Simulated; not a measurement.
With DFT-PBEsol with PAW potentials, Ca in the fcc (Cu type) structure (Fm-3m) relaxes to a = 5.455 Å. Ca has 12 nearest neighbours from 3.86 Å (cuboctahedral).

Electronic character: metallic (no gap).

An equation-of-state fit gives a bulk modulus of 179 kbar. The relaxed-ion elastic constants in GPa are C11 = 23.1, C12 = 15.7, C44 = 16.2. The elastic constants imply a Debye temperature near 227 K. The phonon dispersion is stable (no imaginary branch).

Measured, for comparison: a (Å) 5.553 [static lattice; 0 K; as given in Gábor I. Csonka, John P. Perdew, Adrienn Ruzsinszky et al., Physical Review B (2009), arXiv:0903.4037] against 5.455; B₀ (GPa) 18.6 [static lattice; 0 K; sources disagree; as given in H. Levämäki, M. P. J. Punkkinen, K. Kokko et al., Physical Review B (2014), arXiv:1402.3671] against 17.9; C44 (GPa) 16.0 [temperature not stated; as given in Travis E. Jones, Mark E. Eberhart, Dennis P. Clougherty, Physical Review Letters (2010), arXiv:1012.0803] against 16.2. The calculation is for a static lattice.

The PBEsol relaxation kept the symmetry of its start. As this level gives no gap, shear constants depend on the k-mesh and smearing (Fermi–Dirac, 0.1 eV here). As this level gives no gap, phonon frequencies hold no LO–TO term and depend on the k-mesh and smearing (Fermi–Dirac, 0.1 eV here).

Potentials: the earlier of the program's two PAW sets. The files were generated under PBE; for other functionals the program regenerates the frozen cores, and for LDA and PBEsol the local potential too.
